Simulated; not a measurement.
# NS+ (singlet): correlated methods under varied settings at distance N1–S2 = 1.306 Å

Aim: run NS+ (singlet) at one geometry under a spread of methods and options, and see what each costs and gives.

Method: the settings change from run to run; program: unnamed code, Gaussian basis.

37 further runs of the same task are left out: 8 for a known fault of the program, 28 that didn't finish, 1 set aside as unsound or not needed. Runs told in other sessions of the task aren't counted.

**1. The geometry**

The geometry derives from a PBE0/def2-TZVP stationary point (not a proven minimum). One bond is set to the value named and the two fragments are kept rigid.

2 atoms, charge 1, spin multiplicity 1.

Atoms are counted from 1 here; the program's logs count them from 0.

Bond lengths: N1–S2 1.306 Å.

**2. MRCISD+Q(relaxed)(8,4)/6-31G**

The input, in.yaml:

```yaml
crystal:
  periodic: [false, false, false]
  atoms:
    - {symbol: N, position_ang: [0.000000, 0.000000, 0.000000]}
    - {symbol: S, position_ang: [0.000000, 0.000000, 1.306000]}
basis:
  gaussian: {orbitals: 6-31G}
total_charge: 1
hamiltonian: {pseudopotentials: {relativity: scalar}}
correlation: {method: fic_mrcisd_q_relaxed, electrons: valence, active_space: {window: {electrons: 8, orbitals: 4}}}
accuracy: high
```

On the command line:

```
> dft run in.yaml --threads 1 --pin off --events-out ev --progress --plain --max-ram 2393MiB
```

Log (excerpt; [...] marks lines left out):

```text
Functional definition: HF
  name "HF"
  cite "Fock, Z. Phys. 61, 126 (1930) doi:10.1007/BF01340294"
  parent pbe
[...]
463 factors; integrals over basis functions are off by at most 2.9e-9 eV
[...]
mean field -12310.33070671 eV, -452.3963092298 hartree, gradient 2.6e-8 eV, S^2 0.000000; 0 other end points of the search recorded, 0 dependent functions left out; unrestricted orbitals would lower it
reference -12310.33070671 eV, -452.3963092298 hartree; 11, 11 occupied and 11, 11 virtual orbitals, 463 factors
state -12310.33070671 eV, -452.3963092298 hartree
contracted CI cycle   1: correlation 0.00000000 eV, 0.0000000000 hartree, residual 1.81e1 eV
contracted CI cycle   2: correlation -4.46204684 eV, -0.1639771969 hartree, residual 3.71e0 eV
contracted CI cycle   3: correlation -4.73927447 eV, -0.1741651245 hartree, residual 1.23e0 eV
contracted CI cycle   4: correlation -4.77450494 eV, -0.1754598204 hartree, residual 5.75e-1 eV
contracted CI cycle   5: correlation -4.78306315 eV, -0.1757743287 hartree, residual 2.27e-1 eV
contracted CI cycle   6: correlation -4.78432872 eV, -0.1758208376 hartree, residual 7.53e-2 eV
contracted CI cycle   7: correlation -4.78444891 eV, -0.1758252543 hartree, residual 2.44e-2 eV
contracted CI cycle   8: correlation -4.78445983 eV, -0.1758256558 hartree, residual 7.41e-3 eV
contracted CI cycle   9: correlation -4.78446095 eV, -0.1758256970 hartree, residual 2.30e-3 eV
contracted CI cycle  10: correlation -4.78446105 eV, -0.1758257007 hartree, residual 6.90e-4 eV
contracted CI cycle  11: correlation -4.78446106 eV, -0.1758257010 hartree, residual 2.16e-4 eV
contracted CI cycle  12: correlation -4.78446106 eV, -0.1758257010 hartree, residual 7.74e-5 eV
contracted CI cycle  13: correlation -4.78446106 eV, -0.1758257010 hartree, residual 2.70e-5 eV
contracted CI cycle  14: correlation -4.78446106 eV, -0.1758257010 hartree, residual 1.02e-5 eV
contracted CI cycle  15: correlation -4.78446106 eV, -0.1758257010 hartree, residual 3.19e-6 eV
contracted CI cycle  16: correlation -4.78446106 eV, -0.1758257010 hartree, residual 9.94e-7 eV
state -12310.33070671 eV, -452.3963092298 hartree; corrected -12315.54123695 eV, -452.5877926844 hartree
WARN: 4 active orbitals are nearly empty or full. The corrections depend on them more than the energy does, and are more stable in an active space without them
Total energy: -12315.54123695 eV, -452.5877926844 hartree
Relativity: scalar
```

Wall time 0.72 s (1 thread of Arm Neoverse V1, shared host).

From the report: 1 determinant; active occupations 2.00, 2.00, 2.00, 2.00. The report marks this result as in doubt.

**3. BCCD/def2-SVP**

The input, in.yaml:

```yaml
crystal:
  periodic: [false, false, false]
  atoms:
    - {symbol: N, position_ang: [0.000000, 0.000000, 0.000000]}
    - {symbol: S, position_ang: [0.000000, 0.000000, 1.306000]}
basis:
  gaussian: {orbitals: def2-SVP}
total_charge: 1
magnetization: {spin_polarized: false}
hamiltonian: {xc: {name: PBE}}
correlation: {method: bccd, electrons: outside_noble_gas}
```

The command is unchanged.

Log (excerpt; [...] marks lines left out):

```text
Functional definition: PBE
  name "PBE"
  cite "Perdew, Burke & Ernzerhof, Phys. Rev. Lett. 77, 3865 (1996) doi:10.1103/PhysRevLett.77.3865"
  parent pbe
[...]
300 factors; integrals over basis functions are off by at most 1.1e-3 eV
[...]
mean field -12302.13035035 eV, -452.0949516918 hartree, gradient 1.8e-6 eV, S^2 0.000000; 0 other end points of the search recorded, 0 dependent functions left out
6 core orbitals not correlated: weight in the atoms' cores, before any rotation towards them, 1.000 or more for the frozen orbitals, at most 0.000 for the correlated occupied ones
reference -12282.39563605 eV, -451.3697143179 hartree; 5, 5 occupied and 21, 21 virtual orbitals, 300 factors
second order -8.06844507 eV of doubles, -0.27850830 eV of singles
cycle   1  -7.74824613 eV  change    5.9e-1 eV  update   9.3e-2
[...]
cycle  10  -8.16021023 eV  change    1.1e-6 eV  update   1.4e-6
Total energy: -12290.55584628 eV, -451.6695965128 hartree
```

It took 0.69 s on 1 thread of Arm Neoverse V1, shared host.

From the report: correlation -8.1602 eV; largest double amplitude 0.11.

**4. CCSD on UHF/6-31G**

The input, in.yaml:

```yaml
crystal:
  periodic: [false, false, false]
  atoms:
    - {symbol: N, position_ang: [0.000000, 0.000000, 0.000000]}
    - {symbol: S, position_ang: [0.000000, 0.000000, 1.306000]}
basis:
  gaussian: {orbitals: 6-31G}
total_charge: 1
magnetization: {spin_polarized: true, initial_magnetization: 0}
correlation: {method: ccsd, electrons: outside_noble_gas}
accuracy: high
output: {forces: true}
```

The command is unchanged.

Log (excerpt; [...] marks lines left out):

```text
Functional definition: HF
  name "HF"
  cite "Fock, Z. Phys. 61, 126 (1930) doi:10.1007/BF01340294"
  parent pbe
[...]
463 factors; integrals over basis functions are off by at most 2.9e-9 eV
[...]
mean field -12283.29526810 eV, -451.4027751861 hartree, gradient 1.9e-8 eV, S^2 0.082693; 6 other end points of the search recorded, 0 dependent functions left out
determinant -12283.29526810 eV, -451.4027751861 hartree, with singles and doubles -12288.44021117 eV, -451.5918483567 hartree
determinant -12283.29118183 eV, -451.4026250185 hartree, with singles and doubles -12288.43491568 eV, -451.5916537510 hartree
determinant -12283.29526810 eV, -451.4027751861 hartree, with singles and doubles -12288.43778690 eV, -451.5917592663 hartree
determinant -12283.29118183 eV, -451.4026250185 hartree, with singles and doubles -12288.43453053 eV, -451.5916395970 hartree
[...]
6 core orbitals not correlated: weight in the atoms' cores, before any rotation towards them, 1.000 or more for the frozen orbitals, at most 0.000 for the correlated occupied ones
reference -12283.29118183 eV, -451.4026250185 hartree; 5, 5 occupied and 11, 11 virtual orbitals, 463 factors
second order -5.41820885 eV of doubles, -0.00000000 eV of singles
cycle   1  -5.14335533 eV  change   -6.6e-6 eV  update   2.6e-6
[...]
cycle  11  -5.14336356 eV  change   2.9e-10 eV  update  1.2e-10
[...]
Total energy: -12288.43454539 eV, -451.5916401430 hartree
Atom 0 at     0.000000     0.000000     0.000000 Å, force     0.000000     0.000000   -23.072021 eV/Å
Atom 1 at     0.000000     0.000000     1.306000 Å, force    -0.000000    -0.000000    23.072021 eV/Å
Dipole moment:    -0.000000    -0.000000     0.435803 e Å
```

It took 1.1 s on 1 thread of Arm Neoverse V1, shared host.

From the report: ⟨S²⟩ of the determinant 0.000 (pure singlet: 0.00); correlation -5.1434 eV; T1 0.014; largest double amplitude 0.12.

**5. CCSD(T) on UHF/6-31G**

in.yaml: that of step 4 with these lines changed.

```diff
@@ -9,4 +9,3 @@
 magnetization: {spin_polarized: true, initial_magnetization: 0}
-correlation: {method: ccsd, electrons: outside_noble_gas}
+correlation: {method: ccsd_t, electrons: valence}
 accuracy: high
-output: {forces: true}
```

Launched as before.

Log (excerpt; [...] marks lines left out):

```text
Functional definition: HF
  name "HF"
  cite "Fock, Z. Phys. 61, 126 (1930) doi:10.1007/BF01340294"
  parent pbe
[...]
463 factors; integrals over basis functions are off by at most 2.9e-9 eV
[...]
mean field -12283.29526810 eV, -451.4027751861 hartree, gradient 1.9e-8 eV, S^2 0.082693; 6 other end points of the search recorded, 0 dependent functions left out
determinant -12283.29526810 eV, -451.4027751861 hartree, with singles and doubles -12288.44021117 eV, -451.5918483567 hartree
determinant -12283.29118183 eV, -451.4026250185 hartree, with singles and doubles -12288.43491568 eV, -451.5916537510 hartree
determinant -12283.29526810 eV, -451.4027751861 hartree, with singles and doubles -12288.43778690 eV, -451.5917592663 hartree
determinant -12283.29118183 eV, -451.4026250185 hartree, with singles and doubles -12288.43453053 eV, -451.5916395970 hartree
[...]
6 core orbitals not correlated: weight in the atoms' cores, before any rotation towards them, 1.000 or more for the frozen orbitals, at most 0.000 for the correlated occupied ones
reference -12283.29118183 eV, -451.4026250185 hartree; 5, 5 occupied and 11, 11 virtual orbitals, 463 factors
second order -5.41820885 eV of doubles, -0.00000000 eV of singles
cycle   1  -5.14335541 eV  change   -6.7e-6 eV  update   2.6e-6
[...]
cycle  12  -5.14336356 eV  change   2.3e-10 eV  update  1.4e-10
perturbative correction -0.16335600 eV, -0.0060032224 hartree
Total energy: -12288.59790139 eV, -451.5976433654 hartree
```

It took 0.91 s on 1 thread of Arm Neoverse V1, shared host.

From the report: ⟨S²⟩ of the determinant 0.000 (pure singlet: 0.00); correlation -5.3067 eV; T1 0.014; largest double amplitude 0.12.

**6. HF/def2-mTZVP**

The input, in.yaml:

```yaml
crystal:
  periodic: [false, false, false]
  atoms:
    - {symbol: N, position_ang: [0.000000, 0.000000, 0.000000]}
    - {symbol: S, position_ang: [0.000000, 0.000000, 1.306000]}
basis:
  gaussian: {orbitals: def2-mTZVP}
total_charge: 1
magnetization: {spin_polarized: true, initial_magnetization: 0}
hamiltonian: {xc: hf}
output: {orbitals: {seedname: orbitals}}
```

Launched as before.

Log:

```text
Functional definition: HF
  name "HF"
  cite "Fock, Z. Phys. 61, 126 (1930) doi:10.1007/BF01340294"
  parent pbe
  exchange = exact_x
  correlation = 0
349 factors; integrals over basis functions are off by at most 4.7e-4 eV
mean field evaluation 1: about -12283.1358 eV, gradient 3.5e1 eV
mean field evaluation 2: about -12283.1463 eV, gradient 3.5e1 eV
mean field evaluation 4: about -12288.1315 eV, gradient 1.7e0 eV
mean field evaluation 8: about -12288.1571 eV, gradient 2.0e-4 eV
mean field evaluation 16: about -12278.1253 eV, gradient 2.3e1 eV
mean field evaluation 32: about -12287.7600 eV, gradient 2.5e0 eV
mean field -12288.15711003 eV, -451.5814445815 hartree, gradient 3.6e-6 eV, S^2 0.000000; 0 other end points of the search recorded, 0 dependent functions left out
reference -12288.15711003 eV, -451.5814445815 hartree; 11, 11 occupied and 30, 30 virtual orbitals, 349 factors
Total energy: -12288.15711003 eV, -451.5814445815 hartree
```

It took 0.3 s on 1 thread of Arm Neoverse V1, shared host.

From the report: ⟨S²⟩ of the determinant 0.000 (pure singlet: 0.00).

**7. HF/cc-pVTZ-DK**

The input, in.yaml:

```yaml
crystal:
  periodic: [false, false, false]
  atoms:
    - {symbol: N, position_ang: [0.000000, 0.000000, 0.000000]}
    - {symbol: S, position_ang: [0.000000, 0.000000, 1.306000]}
basis:
  gaussian: {orbitals: cc-pVTZ-DK, fitting: {mean_field: def2-universal-jkfit}}
total_charge: 1
magnetization: {spin_polarized: false}
hamiltonian: {xc: hf}
accuracy: high
scf: {lower_state_search: light}
output: {forces: true, orbitals: {seedname: orbitals}}
```

The command is unchanged.

Log:

```text
Functional definition: HF
  name "HF"
  cite "Fock, Z. Phys. 61, 126 (1930) doi:10.1007/BF01340294"
  parent pbe
  exchange = exact_x
  correlation = 0
205 factors; integrals over basis functions are off by at most 4.4e-1 eV
mean field evaluation 1: about -12314.1303 eV, gradient 4.9e1 eV
mean field evaluation 2: about -12314.5286 eV, gradient 4.7e1 eV
mean field evaluation 4: about -12319.0460 eV, gradient 8.1e-1 eV
mean field evaluation 8: about -12308.8585 eV, gradient 3.9e1 eV
mean field -12319.04873867 eV, -452.7166909948 hartree, gradient 1.2e-8 eV, S^2 0.000000; 0 other end points of the search recorded, 0 dependent functions left out
the calculation of the forces begins
reference -12319.04873867 eV, -452.7166909948 hartree; 11, 11 occupied and 53, 53 virtual orbitals, 205 factors
Total energy: -12319.04873867 eV, -452.7166909948 hartree
Relativity: scalar
Atom 0 at     0.000000     0.000000     0.000000 Å, force     0.000000     0.000000   -12.122172 eV/Å
Atom 1 at     0.000000     0.000000     1.306000 Å, force    -0.000000    -0.000000    12.122172 eV/Å
Dipole moment:     0.000000     0.000000     0.530469 e Å
```

It took 0.21 s on 1 thread of Arm Neoverse V1, shared host.

**8. CCSDT(Q)/B on RHF/6-31G***

The input, in.yaml:

```yaml
crystal:
  periodic: [false, false, false]
  atoms:
    - {symbol: N, position_ang: [0.000000, 0.000000, 0.000000]}
    - {symbol: S, position_ang: [0.000000, 0.000000, 1.306000]}
basis:
  gaussian: {orbitals: "6-31G*"}
total_charge: 1
magnetization: {spin_polarized: false}
correlation: {method: ccsdt_q_b, electrons: outside_noble_gas}
accuracy: high
scf: {omitted_lower_state_checks: [cluster_reference]}
```

The command is unchanged.

Log (excerpt; [...] marks lines left out):

```text
Functional definition: HF
  name "HF"
  cite "Fock, Z. Phys. 61, 126 (1930) doi:10.1007/BF01340294"
  parent pbe
[...]
581 factors; integrals over basis functions are off by at most 3.5e-9 eV
[...]
mean field -12287.19537956 eV, -451.5461016388 hartree, gradient 2.5e-8 eV, S^2 0.000000; 0 other end points of the search recorded, 0 dependent functions left out
6 core orbitals not correlated: weight in the atoms' cores, before any rotation towards them, 1.000 or more for the frozen orbitals, at most 0.000 for the correlated occupied ones
reference -12287.19537956 eV, -451.5461016388 hartree; 5, 5 occupied and 23, 23 virtual orbitals, 581 factors
second order -7.55280221 eV of doubles, -0.00000000 eV of singles
cycle   1  -7.44105044 eV  change    1.1e-1 eV  update   9.9e-2
[...]
cycle  22  -8.18184933 eV  change   -1.0e-9 eV  update  2.4e-10
perturbative correction -0.04270668 eV, -0.0015694414 hartree
Total energy: -12295.41993557 eV, -451.8483484973 hartree
Checks for a lower state left out: cluster_reference
```

It took 3 s on 1 thread of Arm Neoverse V1, shared host.

From the report: correlation -8.2246 eV; T1 0.014; largest double amplitude 0.12.

**9. BCCD(T)/6-31G**

The input, in.yaml:

```yaml
crystal:
  periodic: [false, false, false]
  atoms:
    - {symbol: N, position_ang: [0.000000, 0.000000, 0.000000]}
    - {symbol: S, position_ang: [0.000000, 0.000000, 1.306000]}
basis:
  gaussian: {orbitals: 6-31G}
total_charge: 1
magnetization: {spin_polarized: false}
hamiltonian: {xc: {name: r2SCAN}}
correlation: {method: bccd_t, electrons: outside_noble_gas}
```

Launched as before.

Log (excerpt; [...] marks lines left out):

```text
Functional definition: r2SCAN
  name "r2SCAN"
  cite "Furness, Kaplan, Ning, Perdew & Sun, J. Phys. Chem. Lett. 11, 8208 (2020) doi:10.1021/acs.jpclett.0c02405"
  cite "Furness, Kaplan, Ning, Perdew & Sun, J. Phys. Chem. Lett. 11, 9248 (2020) doi:10.1021/acs.jpclett.0c03077"
  parent r2scan
[...]
272 factors; integrals over basis functions are off by at most 1.2e-4 eV
[...]
a density is far from that of the atoms, so the factors are made again for it
303 factors; integrals over basis functions are off by at most 3.9e-5 eV
[...]
mean field -12307.90629883 eV, -452.3072138836 hartree, gradient 2.8e-6 eV, S^2 0.000000; 1 other end points of the search recorded, 0 dependent functions left out
6 core orbitals not correlated: weight in the atoms' cores, before any rotation towards them, 1.000 or more for the frozen orbitals, at most 0.000 for the correlated occupied ones
reference -12283.05634211 eV, -451.3939948181 hartree; 5, 5 occupied and 11, 11 virtual orbitals, 303 factors
second order -5.70659537 eV of doubles, -0.16911278 eV of singles
cycle   1  -4.91250297 eV  change    9.5e-1 eV  update   1.0e-1
[...]
cycle  10  -5.31520525 eV  change   -4.1e-6 eV  update   1.4e-6
perturbative correction -0.18539435 eV, -0.0068131167 hartree
Total energy: -12288.55694172 eV, -451.5961381250 hartree
```

It took 2.1 s on 1 thread of Arm Neoverse V1, shared host.

From the report: correlation -5.5006 eV; largest double amplitude 0.12.

**10. HF/cc-pVTZ-DK**

The input, in.yaml:

```yaml
crystal:
  periodic: [false, false, false]
  atoms:
    - {symbol: N, position_ang: [0.000000, 0.000000, 0.000000]}
    - {symbol: S, position_ang: [0.000000, 0.000000, 1.306000]}
basis:
  gaussian: {orbitals: cc-pVTZ-DK}
total_charge: 1
magnetization: {spin_polarized: false}
hamiltonian: {xc: hf}
output: {forces: true, orbitals: {seedname: orbitals}}
```

Same command.

Log (excerpt; [...] marks lines left out):

```text
Functional definition: HF
  name "HF"
  cite "Fock, Z. Phys. 61, 126 (1930) doi:10.1007/BF01340294"
  parent pbe
[...]
381 factors; integrals over basis functions are off by at most 1.4e-3 eV
[...]
mean field -12319.05086539 eV, -452.7167691504 hartree, gradient 1.8e-5 eV, S^2 0.000000; 0 other end points of the search recorded, 0 dependent functions left out
[...]
reference -12319.05086539 eV, -452.7167691504 hartree; 11, 11 occupied and 53, 53 virtual orbitals, 381 factors
Total energy: -12319.05086539 eV, -452.7167691504 hartree
Relativity: scalar
Atom 0 at     0.000000     0.000000     0.000000 Å, force     0.000000     0.000000   -12.117341 eV/Å
Atom 1 at     0.000000     0.000000     1.306000 Å, force    -0.000000    -0.000000    12.117341 eV/Å
Dipole moment:     0.000000     0.000000     0.530515 e Å
```

Run time: 0.39 s. Hardware: 1 thread of Arm Neoverse V1, shared host.

**11. The runs in one table**

Where basis and cores are those of an earlier FCI/6-31G run (-12288.6532 eV), and the records show the same count of frozen orbitals and kind of state, the miss against it is given; a blank cell means that this couldn't be shown. † marks a result that the program doubts.

| level | correlated | functions | energy (eV) | from FCI (meV) | time |
| --- | --- | --- | --- | --- | --- |
| MRCISD+Q(relaxed)(8,4)/6-31G (relativity set) † | valence | 22 | -12315.5412 |  | 0.72 s |
| BCCD/def2-SVP (on PBE orbitals) | outside noble gas | 32 | -12290.5558 |  | 0.69 s |
| CCSD on UHF/6-31G | outside noble gas | 22 | -12288.4345 | 218.6 | 1.1 s |
| CCSD(T) on UHF/6-31G | valence | 22 | -12288.5979 | 55.3 | 0.91 s |
| HF/def2-mTZVP |  | 41 | -12288.1571 |  | 0.3 s |
| HF/cc-pVTZ-DK |  | 64 | -12319.0487 |  | 0.21 s |
| CCSDT(Q)/B on RHF/6-31G* | outside noble gas | 34 | -12295.4199 |  | 3 s |
| BCCD(T)/6-31G (on r2SCAN orbitals) | outside noble gas | 22 | -12288.5569 | 96.2 | 2.1 s |
| HF/cc-pVTZ-DK |  | 64 | -12319.0509 |  | 0.39 s |

**12. What came out**

| quantity | value |
| --- | --- |
| runs | 9 |
| quickest | HF/cc-pVTZ-DK, 0.21 s |
| slowest | CCSDT(Q)/B on RHF/6-31G*, 3 s |

Total energies in different bases, with other cores or another treatment of relativity can't be set against each other. CCSDT(Q)/B on RHF/6-31G* took 14 times as long as HF/cc-pVTZ-DK; the jobs differ in more than the method. Among the correlated runs with a miss given, it spans +55 to +219 meV. Cores frozen from Kohn-Sham orbitals shift the total energy.
